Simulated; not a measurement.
**SiN+ (triplet): from Hartree-Fock to the top rungs at distance Si1–N2 = 4.918 Å, cc-pVDZ**

Aim: climb from Hartree-Fock through coupled cluster and multireference methods for SiN+ (triplet) at one geometry and basis, and see what each rung misses.

The runs use an electronic-structure code, Gaussian basis; cc-pVDZ, core rule «outside noble gas», up to 6 orbitals frozen.

Plan: UHF; CCSD(T) on ROHF; CCSD(T) on UHF; BCCD(T) on ROHF; CISD as a restricted active space (open shells left free, so some higher excitations enter); CCSDT(Q) on ROHF; CCSDT(Q) on UHF; CCSDTQ on ROHF; CCSDTQ on UHF; CASSCF and MRCISD+Q, 4 electrons in 4 orbitals; CASSCF and NEVPT2, 4 electrons in 4 orbitals; CASSCF and MRCISD+Q, 8 electrons in 8 orbitals; CASSCF and NEVPT2, 8 electrons in 8 orbitals; Full CI; Full CI in the symmetry of the determinant.

1 further run of the same task is left out (for a known fault of the program). Runs told in other sessions of the task aren't counted.

### 1 What is computed

The geometry derives from a PBE0/def2-TZVP stationary point (not a proven minimum). One bond is set to the value named and the two fragments are kept rigid.

2 atoms, charge 1, spin multiplicity 3.

Atoms are counted from 1 here; the program's logs count them from 0.

No contacts short enough for the rule that draws bonds.

In the tables R marks a restricted open-shell determinant and U an unrestricted one; 'pair' is the active space of 4 electrons in 4 orbitals; 'valence' is the active space of 8 electrons in 8 orbitals; energies count from the table's Hartree-Fock row.

### 2 UHF

Contents of in.yaml:

```yaml
crystal:
  periodic: [false, false, false]
  atoms:
    - {symbol: Si, position_ang: [0.000000, 0.000000, 0.000000]}
    - {symbol: N, position_ang: [0.000000, 0.000000, 4.918000]}
basis:
  gaussian: {orbitals: cc-pVDZ}
total_charge: 1
magnetization: {spin_polarized: true, initial_magnetization: 2}
hamiltonian: {xc: hf}
output: {orbitals: {seedname: orbitals}}
```

On the command line:

```
$ dft run in.yaml --threads 1 --pin off --events-out ev --progress --plain --max-ram 4096MiB --backend cpu
```

Standard output (excerpt; [...] marks lines left out):

```text
Functional definition: HF
  name "HF"
  cite "Fock, Z. Phys. 61, 126 (1930) doi:10.1007/BF01340294"
  parent pbe
[...]
321 factors; integrals over basis functions are off by at most 2.9e-4 eV
[...]
mean field -9332.43628114 eV, -342.9607075796 hartree, gradient 5.6e-6 eV, S^2 3.016619; 5 other end points of the search recorded, 0 dependent functions left out
reference -9332.43628114 eV, -342.9607075796 hartree; 11, 9 occupied and 21, 23 virtual orbitals, 321 factors
Total energy: -9332.43628114 eV, -342.9607075796 hartree
```

Wall time 0.48 s (1 thread of AMD EPYC 7R13, shared host).

From the report: ⟨S²⟩ of the determinant 3.017 (pure triplet: 2.00). The determinant of HF (⟨S²⟩ 3.02) is far from a pure spin state, so its energy mixes those of several spin states; that is harmless only where they are near-degenerate.

### 3 CCSD(T) on ROHF

Contents of in.yaml:

```yaml
crystal:
  periodic: [false, false, false]
  atoms:
    - {symbol: Si, position_ang: [0.000000, 0.000000, 0.000000]}
    - {symbol: N, position_ang: [0.000000, 0.000000, 4.918000]}
basis:
  gaussian: {orbitals: cc-pVDZ}
total_charge: 1
magnetization: {spin_polarized: false, initial_magnetization: 2}
correlation: {method: ccsd_t, electrons: outside_noble_gas}
output: {forces: true}
```

The command is unchanged.

Standard output (excerpt; [...] marks lines left out):

```text
Functional definition: HF
  name "HF"
  cite "Fock, Z. Phys. 61, 126 (1930) doi:10.1007/BF01340294"
  parent pbe
[...]
321 factors; integrals over basis functions are off by at most 2.9e-4 eV
[...]
mean field -9328.49730892 eV, -342.8159530202 hartree, gradient 2.7e-11 eV, S^2 2.000000; 35 other end points of the search recorded, 0 dependent functions left out
[...]
determinant -9328.49730892 eV, -342.8159530202 hartree, with singles and doubles -9333.10753500 eV, -342.9853757039 hartree
[...]
cycle  15  -9.76240352 eV  change   -2.1e-8 eV  update   2.0e-8
perturbative correction -0.12294934 eV, -0.0045183047 hartree
WARN: these amplitudes may be one of several solutions (largest doubles amplitude 0.17, level shift 10.80 eV)
[...]
Total energy: -9336.35503961 eV, -343.1047192967 hartree
Atom 0 at     0.000000     0.000000     0.000000 Å, force    -0.000000     0.000000    -0.001983 eV/Å
Atom 1 at     0.000000     0.000000     4.918000 Å, force     0.000000     0.000000     0.001983 eV/Å
Dipole moment:    -0.000000     0.000000    -1.704939 e Å
```

It took 6.5 s on 1 thread of AMD EPYC 7R13, shared host.

From the report: correlation -9.8854 eV; T1 0.392; largest double amplitude 0.17. The report flags that the cluster equations may have other roots.

### 4 CCSD(T) on UHF

Edit in.yaml of step 3 so:

```diff
@@ -8,3 +8,3 @@
 total_charge: 1
-magnetization: {spin_polarized: false, initial_magnetization: 2}
+magnetization: {spin_polarized: true, initial_magnetization: 2}
 correlation: {method: ccsd_t, electrons: outside_noble_gas}
```

The command is unchanged.

Standard output (excerpt; [...] marks lines left out):

```text
Functional definition: HF
  name "HF"
  cite "Fock, Z. Phys. 61, 126 (1930) doi:10.1007/BF01340294"
  parent pbe
[...]
321 factors; integrals over basis functions are off by at most 2.9e-4 eV
[...]
mean field -9332.43628114 eV, -342.9607075796 hartree, gradient 6.0e-6 eV, S^2 3.016619; 18 other end points of the search recorded, 0 dependent functions left out
[...]
cycle   1  -3.80823221 eV  change   -1.5e-6 eV  update   2.6e-6
[...]
cycle   4  -3.80823336 eV  change   9.0e-10 eV  update  9.1e-10
perturbative correction -0.03460510 eV, -0.0012717140 hartree
[...]
Total energy: -9336.27911961 eV, -343.1019292882 hartree
Atom 0 at     0.000000     0.000000     0.000000 Å, force     0.000000    -0.000000     0.016481 eV/Å
Atom 1 at     0.000000     0.000000     4.918000 Å, force     0.000000     0.000000    -0.016481 eV/Å
Dipole moment:     0.000000     0.000000    -1.611353 e Å
```

Run time: 4.4 s. Hardware: 1 thread of AMD EPYC 7R13, shared host.

From the report: ⟨S²⟩ of the determinant 3.017 (pure triplet: 2.00); correlation -3.8428 eV; T1 0.008; largest double amplitude 0.11. The determinant of CCSD(T) (⟨S²⟩ 3.02) is far from a pure spin state, so its energy mixes those of several spin states; high orders of coupled cluster remove much of that, low ones don't.

### 5 BCCD(T) on ROHF

Contents of in.yaml:

```yaml
crystal:
  periodic: [false, false, false]
  atoms:
    - {symbol: Si, position_ang: [0.000000, 0.000000, 0.000000]}
    - {symbol: N, position_ang: [0.000000, 0.000000, 4.918000]}
basis:
  gaussian: {orbitals: cc-pVDZ}
total_charge: 1
magnetization: {spin_polarized: false, initial_magnetization: 2}
correlation: {method: bccd_t, electrons: outside_noble_gas}
```

Launched as before.

Standard output (excerpt; [...] marks lines left out):

```text
Functional definition: HF
  name "HF"
  cite "Fock, Z. Phys. 61, 126 (1930) doi:10.1007/BF01340294"
  parent pbe
[...]
321 factors; integrals over basis functions are off by at most 2.9e-4 eV
[...]
mean field -9328.49730892 eV, -342.8159530202 hartree, gradient 2.7e-11 eV, S^2 2.000000; 35 other end points of the search recorded, 0 dependent functions left out
[...]
determinant -9328.49730892 eV, -342.8159530202 hartree, with singles and doubles -9333.10753500 eV, -342.9853757039 hartree
[...]
reference -9326.46968675 eV, -342.7414392798 hartree; 5, 3 occupied and 21, 23 virtual orbitals, 321 factors
second order -6.85563745 eV of doubles, -0.20518734 eV of singles
cycle   1  -10.63453871 eV  change   -8.7e-1 eV  update   1.2e-1
[...]
cycle  21  -9.76821680 eV  change    3.0e-7 eV  update   1.9e-6
perturbative correction -0.03613759 eV, -0.0013280320 hartree
WARN: these amplitudes may be one of several solutions (largest doubles amplitude 0.11, level shift 10.80 eV)
Total energy: -9336.27404113 eV, -343.1017426579 hartree
```

Run time: 7 s. Hardware: 1 thread of AMD EPYC 7R13, shared host.

From the report: correlation -9.8044 eV; largest double amplitude 0.11. The report flags that the cluster equations may have other roots.

### 6 CISD as a restricted active space (open shells left free, so some higher excitations enter)

Edit in.yaml of step 5 so:

```diff
@@ -9,2 +9,2 @@
 magnetization: {spin_polarized: false, initial_magnetization: 2}
-correlation: {method: bccd_t, electrons: outside_noble_gas}
+correlation: {active_space: {ras: {orbitals: [3, 2, 21], electrons: 8, max_holes: 2, max_particles: 2}, fixed_orbitals: true}}
```

Launched as before.

Standard output (excerpt; [...] marks lines left out):

```text
Functional definition: HF
  name "HF"
  cite "Fock, Z. Phys. 61, 126 (1930) doi:10.1007/BF01340294"
  parent pbe
[...]
321 factors; integrals over basis functions are off by at most 2.9e-4 eV
[...]
mean field -9328.49730892 eV, -342.8159530202 hartree, gradient 1.0e-5 eV, S^2 2.000000; 33 other end points of the search recorded, 0 dependent functions left out
reference -9328.49730892 eV, -342.8159530202 hartree; 11, 9 occupied and 21, 23 virtual orbitals, 321 factors
state -9333.87764734 eV, -343.0136768103 hartree
Total energy: -9333.87764734 eV, -343.0136768103 hartree
```

Wall time 2.4 s (1 thread of AMD EPYC 7R13, shared host).

From the report: 9,408 determinants.

### 7 CCSDT(Q) on ROHF

Edit in.yaml of step 6 so:

```diff
@@ -9,2 +9,2 @@
 magnetization: {spin_polarized: false, initial_magnetization: 2}
-correlation: {active_space: {ras: {orbitals: [3, 2, 21], electrons: 8, max_holes: 2, max_particles: 2}, fixed_orbitals: true}}
+correlation: {method: ccsdt_q, electrons: outside_noble_gas}
```

Launched as before.

Standard output (excerpt; [...] marks lines left out):

```text
Functional definition: HF
  name "HF"
  cite "Fock, Z. Phys. 61, 126 (1930) doi:10.1007/BF01340294"
  parent pbe
[...]
526 factors; integrals over basis functions are off by at most 1.9e-7 eV
[...]
mean field -9328.49731562 eV, -342.8159532664 hartree, gradient 2.9e-9 eV, S^2 2.000000; 35 other end points of the search recorded, 0 dependent functions left out
[...]
determinant -9328.49731562 eV, -342.8159532664 hartree, with singles and doubles -9333.10753702 eV, -342.9853757780 hartree
[...]
reference -9326.46966378 eV, -342.7414384356 hartree; 5, 3 occupied and 21, 23 virtual orbitals, 526 factors
second order -6.85576104 eV of doubles, -0.20518985 eV of singles
cycle   1  -9.76246513 eV  change    1.3e-5 eV  update   2.3e-2
[...]
cycle  34  -9.81660685 eV  change    3.7e-7 eV  update   1.3e-7
perturbative correction -0.00583220 eV, -0.0002143295 hartree
WARN: these amplitudes may be one of several solutions (largest doubles amplitude 0.17, level shift 10.80 eV)
Total energy: -9336.29210283 eV, -343.1024064130 hartree
```

It took 22 s on 1 thread of AMD EPYC 7R13, shared host; peak memory 0.31 GiB.

From the report: correlation -9.8224 eV; T1 0.388; largest double amplitude 0.17. The report flags that the cluster equations may have other roots.

### 8 CCSDT(Q) on UHF

Edit in.yaml of step 7 so:

```diff
@@ -8,3 +8,3 @@
 total_charge: 1
-magnetization: {spin_polarized: false, initial_magnetization: 2}
+magnetization: {spin_polarized: true, initial_magnetization: 2}
 correlation: {method: ccsdt_q, electrons: outside_noble_gas}
```

The command is unchanged.

Standard output (excerpt; [...] marks lines left out):

```text
Functional definition: HF
  name "HF"
  cite "Fock, Z. Phys. 61, 126 (1930) doi:10.1007/BF01340294"
  parent pbe
[...]
526 factors; integrals over basis functions are off by at most 1.9e-7 eV
[...]
mean field -9332.43628734 eV, -342.9607078074 hartree, gradient 6.0e-6 eV, S^2 3.016620; 20 other end points of the search recorded, 0 dependent functions left out
[...]
reference -9332.43628734 eV, -342.9607078074 hartree; 5, 3 occupied and 21, 23 virtual orbitals, 526 factors
second order -2.87198699 eV of doubles, -0.00000000 eV of singles
cycle   1  -3.52775084 eV  change   -6.6e-1 eV  update   6.5e-2
[...]
cycle   4  -3.85485308 eV  change    2.8e-8 eV  update   8.7e-7
perturbative correction -0.00089126 eV, -0.0000327532 hartree
Total energy: -9336.29203169 eV, -343.1024037985 hartree
```

Run time: 20 s. Hardware: 1 thread of AMD EPYC 7R13, shared host; peak memory 0.27 GiB.

From the report: ⟨S²⟩ of the determinant 3.017 (pure triplet: 2.00); correlation -3.8557 eV; T1 0.008; largest double amplitude 0.11. The determinant of CCSDT(Q) (⟨S²⟩ 3.02) is far from a pure spin state, so its energy mixes those of several spin states; high orders of coupled cluster remove much of that, low ones don't.

### 9 CCSDTQ on ROHF

Edit in.yaml of step 8 so:

```diff
@@ -8,3 +8,3 @@
 total_charge: 1
-magnetization: {spin_polarized: true, initial_magnetization: 2}
-correlation: {method: ccsdt_q, electrons: outside_noble_gas}
+magnetization: {spin_polarized: false, initial_magnetization: 2}
+correlation: {method: ccsdtq, electrons: outside_noble_gas}
```

On the command line:

```
$ dft run in.yaml --threads 2 --pin off --events-out ev --progress --plain --max-ram 24576MiB --backend cuda --devices 0, --max-vram 18GiB
```

Standard output:

```text
Functional definition: HF
  name "HF"
  cite "Fock, Z. Phys. 61, 126 (1930) doi:10.1007/BF01340294"
  parent pbe
  exchange = exact_x
  correlation = 0
526 factors; integrals over basis functions are off by at most 1.9e-7 eV
mean field evaluation 1: about -9315.5744 eV, gradient 3.5e1 eV
mean field evaluation 2: about -9315.6118 eV, gradient 3.5e1 eV
mean field evaluation 4: about -9317.0347 eV, gradient 2.7e1 eV
mean field evaluation 8: about -9317.0347 eV, gradient 2.7e1 eV
mean field evaluation 16: about -9326.4697 eV, gradient 1.6e-6 eV
mean field evaluation 32: about -9313.4521 eV, gradient 4.3e1 eV
mean field evaluation 64: about -9328.4966 eV, gradient 3.4e-2 eV
mean field evaluation 96: about -9328.4621 eV, gradient 2.4e-1 eV
mean field evaluation 128: about -9328.4911 eV, gradient 3.7e-2 eV
mean field evaluation 160: about -9327.8228 eV, gradient 6.4e0 eV
mean field evaluation 192: about -9326.6886 eV, gradient 2.1e1 eV
mean field evaluation 224: about -9328.3858 eV, gradient 2.2e-6 eV
mean field evaluation 256: about -9328.4956 eV, gradient 6.8e-3 eV
mean field evaluation 288: about -9328.4759 eV, gradient 5.4e-1 eV
mean field evaluation 320: about -9328.3937 eV, gradient 2.8e-1 eV
mean field evaluation 352: about -9328.4315 eV, gradient 9.9e-4 eV
mean field evaluation 384: about -9328.4963 eV, gradient 7.1e-3 eV
mean field evaluation 416: about -9328.4567 eV, gradient 1.4e0 eV
mean field evaluation 448: about -9328.4901 eV, gradient 2.4e-1 eV
mean field evaluation 480: about -9328.4955 eV, gradient 2.9e-6 eV
mean field evaluation 512: about -9323.5239 eV, gradient 1.4e1 eV
mean field evaluation 544: about -9328.3683 eV, gradient 5.6e-1 eV
mean field evaluation 576: about -9328.4263 eV, gradient 9.2e-3 eV
mean field evaluation 608: about -9326.7689 eV, gradient 2.0e1 eV
mean field evaluation 640: about -9327.6757 eV, gradient 5.0e0 eV
mean field evaluation 672: about -9328.3857 eV, gradient 4.1e-2 eV
mean field evaluation 704: about -9328.3253 eV, gradient 2.3e0 eV
mean field evaluation 736: about -9328.4748 eV, gradient 1.7e-3 eV
mean field evaluation 768: about -9328.4315 eV, gradient 2.7e-3 eV
mean field evaluation 800: about -9328.4263 eV, gradient 1.7e-4 eV
mean field evaluation 832: about -9328.3704 eV, gradient 1.5e-3 eV
mean field evaluation 864: about -9324.2304 eV, gradient 2.2e-3 eV
mean field evaluation 896: about -9328.3811 eV, gradient 1.9e0 eV
mean field evaluation 928: about -9328.4743 eV, gradient 5.6e-1 eV
mean field evaluation 960: about -9328.4748 eV, gradient 2.4e-3 eV
mean field evaluation 992: about -9328.4315 eV, gradient 5.6e-3 eV
mean field evaluation 1024: about -9328.4277 eV, gradient 2.4e-4 eV
mean field evaluation 1056: about -9328.3724 eV, gradient 6.8e-4 eV
mean field evaluation 1088: about -9328.3704 eV, gradient 6.8e-3 eV
mean field evaluation 1120: about -9324.6144 eV, gradient 7.1e-1 eV
mean field evaluation 1152: about -9324.2304 eV, gradient 4.7e-2 eV
mean field evaluation 1184: about -9324.2220 eV, gradient 3.7e-3 eV
mean field evaluation 1216: about -9328.4955 eV, gradient 4.7e-4 eV
mean field evaluation 1248: about -9328.4973 eV, gradient 5.1e-2 eV
mean field evaluation 1280: about -9328.4216 eV, gradient 1.1e0 eV
mean field evaluation 1312: about -9328.4263 eV, gradient 1.2e-2 eV
mean field evaluation 1344: about -9328.4142 eV, gradient 5.7e-1 eV
mean field evaluation 1376: about -9328.3856 eV, gradient 8.6e-2 eV
mean field evaluation 1408: about -9328.3405 eV, gradient 8.9e-1 eV
mean field evaluation 1440: about -9324.2220 eV, gradient 4.7e-3 eV
mean field evaluation 1472: about -9328.3779 eV, gradient 4.9e-1 eV
mean field evaluation 1504: about -9328.3058 eV, gradient 5.0e0 eV
mean field evaluation 1536: about -9328.4315 eV, gradient 4.6e-4 eV
mean field evaluation 1568: about -9328.4714 eV, gradient 1.5e0 eV
mean field evaluation 1600: about -9328.4955 eV, gradient 9.4e-3 eV
mean field evaluation 1632: about -9328.4955 eV, gradient 1.2e-3 eV
mean field evaluation 1664: about -9328.4748 eV, gradient 6.5e-3 eV
mean field evaluation 1696: about -9328.4315 eV, gradient 1.6e-2 eV
mean field evaluation 1728: about -9328.4621 eV, gradient 3.8e-1 eV
mean field evaluation 1760: about -9328.4277 eV, gradient 1.1e-2 eV
mean field evaluation 1792: about -9327.2802 eV, gradient 6.4e0 eV
mean field evaluation 1824: about -9328.3704 eV, gradient 1.5e-3 eV
mean field evaluation 1856: about -9328.4973 eV, gradient 3.8e-3 eV
mean field evaluation 1888: about -9328.4968 eV, gradient 1.4e-1 eV
mean field evaluation 1920: about -9328.4315 eV, gradient 1.3e-2 eV
mean field evaluation 1952: about -9328.1426 eV, gradient 2.7e0 eV
mean field evaluation 1984: about -9328.3704 eV, gradient 1.2e-2 eV
mean field evaluation 2016: about -9324.2268 eV, gradient 1.3e-3 eV
mean field evaluation 2048: about -9328.4314 eV, gradient 4.1e-2 eV
mean field evaluation 2080: about -9328.3854 eV, gradient 1.2e-1 eV
mean field evaluation 2112: about -9327.9151 eV, gradient 4.4e0 eV
mean field evaluation 2144: about -9328.4747 eV, gradient 5.7e-2 eV
mean field evaluation 2176: about -9328.4308 eV, gradient 1.5e-1 eV
mean field evaluation 2208: about -9328.4263 eV, gradient 2.8e-3 eV
mean field evaluation 2240: about -9328.3724 eV, gradient 7.6e-5 eV
mean field evaluation 2272: about -9327.2930 eV, gradient 1.1e1 eV
mean field evaluation 2304: about -9328.3724 eV, gradient 1.2e-1 eV
mean field evaluation 2336: about -9328.4315 eV, gradient 3.2e-4 eV
mean field evaluation 2368: about -9328.3501 eV, gradient 1.0e0 eV
mean field evaluation 2400: about -9328.4973 eV, gradient 2.4e-4 eV
mean field evaluation 2432: about -9328.4939 eV, gradient 3.2e-1 eV
mean field evaluation 2464: about -9328.4748 eV, gradient 9.5e-4 eV
mean field evaluation 2496: about -9328.4145 eV, gradient 1.1e0 eV
mean field evaluation 2528: about -9327.5817 eV, gradient 1.0e1 eV
mean field evaluation 2560: about -9328.3724 eV, gradient 2.8e-3 eV
mean field evaluation 2592: about -9328.4315 eV, gradient 2.6e-3 eV
mean field evaluation 2624: about -9328.3197 eV, gradient 4.1e0 eV
mean field evaluation 2656: about -9327.5909 eV, gradient 5.1e0 eV
mean field evaluation 2688: about -9328.4941 eV, gradient 3.8e-1 eV
mean field evaluation 2720: about -9328.4955 eV, gradient 1.4e-3 eV
mean field evaluation 2752: about -9327.5133 eV, gradient 6.0e0 eV
mean field evaluation 2784: about -9324.5302 eV, gradient 3.3e0 eV
mean field evaluation 2816: about -9328.4969 eV, gradient 1.3e-1 eV
mean field evaluation 2848: about -9328.4874 eV, gradient 5.6e-1 eV
mean field evaluation 2880: about -9328.3275 eV, gradient 4.3e0 eV
mean field evaluation 2912: about -9328.4277 eV, gradient 8.7e-3 eV
mean field evaluation 2944: about -9327.9308 eV, gradient 3.9e0 eV
mean field evaluation 2976: about -9328.4128 eV, gradient 1.2e0 eV
mean field evaluation 3008: about -9328.3660 eV, gradient 5.1e-1 eV
mean field evaluation 3040: about -9324.6079 eV, gradient 2.3e-3 eV
mean field -9328.49731562 eV, -342.8159532664 hartree, gradient 2.5e-9 eV, S^2 2.000000; 33 other end points of the search recorded, 0 dependent functions left out
[... 11 lines left out ...]
determinant -9328.49731562 eV, -342.8159532664 hartree, with singles and doubles -9333.10753649 eV, -342.9853757587 hartree
determinant -9328.49553928 eV, -342.8158879872 hartree, with singles and doubles -9333.10606310 eV, -342.9853216123 hartree
determinant -9328.47481219 eV, -342.8151262808 hartree, with singles and doubles -9333.14189090 eV, -342.9866382598 hartree
determinant -9328.43147154 eV, -342.8135335411 hartree, with singles and doubles -9333.10755662 eV, -342.9853764984 hartree
determinant -9328.42770290 eV, -342.8133950462 hartree, with singles and doubles -9333.12095754 eV, -342.9858689729 hartree
determinant -9328.42633848 eV, -342.8133449046 hartree, with singles and doubles -9333.12007379 eV, -342.9858364958 hartree
determinant -9328.38579865 eV, -342.8118550933 hartree, with singles and doubles -9333.08381321 eV, -342.9845039439 hartree
determinant -9328.37242548 eV, -342.8113636386 hartree, with singles and doubles -9333.07511481 eV, -342.9841842837 hartree
determinant -9328.37043404 eV, -342.8112904543 hartree, with singles and doubles -9333.10131120 eV, -342.9851469834 hartree
determinant -9326.46966378 eV, -342.7414384356 hartree, with singles and doubles -9334.05455768 eV, -343.0201781453 hartree
determinant -9326.46966378 eV, -342.7414384356 hartree, with singles and doubles -9336.23212848 eV, -343.1002023964 hartree
determinant -9325.52816699 eV, -342.7068390670 hartree, with singles and doubles -9334.11739168 eV, -343.0224872523 hartree
determinant -9325.52816699 eV, -342.7068390670 hartree, with singles and doubles -9336.23167143 eV, -343.1001856001 hartree
unrestricted determinant -9332.43628734 eV, -342.9607078074 hartree, S^2 3.0166
6 core orbitals not correlated: weight in the atoms' cores, before any rotation towards them, 1.000 or more for the frozen orbitals, at most 0.000 for the correlated occupied ones
[... 1 line left out ...]
second order -6.85576104 eV of doubles, -0.20518985 eV of singles
[... 299 lines left out ...]
the amplitudes didn't converge, or were refused; trying again from first-order amplitudes
[... 299 lines left out ...]
Error: not converged in 300 cycles: update norm 2.425e-3, energy change 2.909e-3 eV, smallest ratio of the change in the update to the step in singles and doubles: 4.6e-7
```

It took 2.9 min on 1 × H100 (card shared with other runs) with 2 threads of AMD EPYC 7R13, shared host; peak host memory 0.85 GiB.

The run did not converge; it gives no energy for the table.

(Part 1 of 2 ends here.)
